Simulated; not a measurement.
## 1T (CdI2-type) SnS2

The numbers are results of r²SCAN (plane waves, PAW), not measurements.

Numerical settings: plane-wave cutoff 500 eV, 12×12×6 k mesh (along the axes of the cell as run), gaussian smearing 0.02 eV, scalar-relativistic PAW data made under PBE.

Cell: relaxed at this level.

```yaml
equilibrium_volume_per_atom: 24.41 Å³/atom
lattice_parameter_a: 3.673 Å
lattice_parameter_c: 6.268 Å
band_gap: 1.90 eV (on the SCF k mesh)
```

Measured, for comparison: band gap 2.18 eV (temperature not stated, not corrected to a static lattice, indirect; as tabulated in Gonzalez and Oleynik (2016), arXiv:1609.04381); lattice constant a 3.646 Å (room temperature, not corrected to a static lattice, our sources range from 3.640 to 3.650; as tabulated in Lima et al. (2018), arXiv:1803.05430); lattice parameter c 5.893 Å (room temperature, not corrected to a static lattice; as tabulated in Lima et al. (2018), arXiv:1803.05430). Computed (rounded) less measured: lattice constant a +0.7 % (+0.6 % to +0.9 % over the range), lattice parameter c +6.4 %.

Note: the cell comes from a level without a dispersion term, which matters for the spacing of layers, chains or molecules; the cell has widely spaced layers and the level no dispersion term, so their spacing and the moduli can rest on weak binding.

Spin–orbit coupling is not included.

Computing time: about 2.4 core-minutes (a rough figure).
